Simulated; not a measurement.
# Equilibrium lattice constant a of some elemental metals

Method: PBEsol+SOC (PAW). References are measured values corrected to a static lattice or taken at low temperature (these still hold zero-point motion).

Values in Å.

| solid | reference | PBEsol+SOC | error (%) |
|---|---|---|---|
| bcc Cs | 6.039 | 6.009 | -0.50 |
| bcc Ta | 3.299 | 3.281 | -0.55 |
| fcc Pb | 4.902 | 4.936 | +0.69 |
| fcc Pt | 3.913 | 3.920 | +0.18 |
| fcc Au | 4.062 | 4.072 | +0.25 |
| fcc Ir | 3.831 | 3.832 | +0.03 |
| bcc Ba | 4.995 | 4.880 | -2.30 |
| bcc W | 3.16 | 3.155 | -0.16 |

Over these 8 solids the mean error is -0.29 %, the mean absolute error 0.58 % (median 0.37 %), and the worst case bcc Ba at -2.30 %; the value is above the reference in 4 of 8 cases.

All these references are brought to a static lattice.

Differences are worked out from the printed values.

The program's density-functional and Hartree–Fock values are scalar-relativistic unless marked +SOC, with PAW data made under PBE.

Not in this set, of the elemental metals with a reference value in our tables and a result at some level: 19 for a reference at room or unstated temperature; 17 for no value at PBEsol+SOC (not run, a failed fit, an unstable or unbound cell, or a value held back for tests). These can be a level's worst cases. Values held back for tests aren't counted. Layered and molecular crystals are counted apart. The metals Ce to Yb are counted apart.

References as tabulated in Mejia-Rodriguez and Trickey (2018), arXiv:1807.09216; Csonka et al. (2009), arXiv:0903.4037.
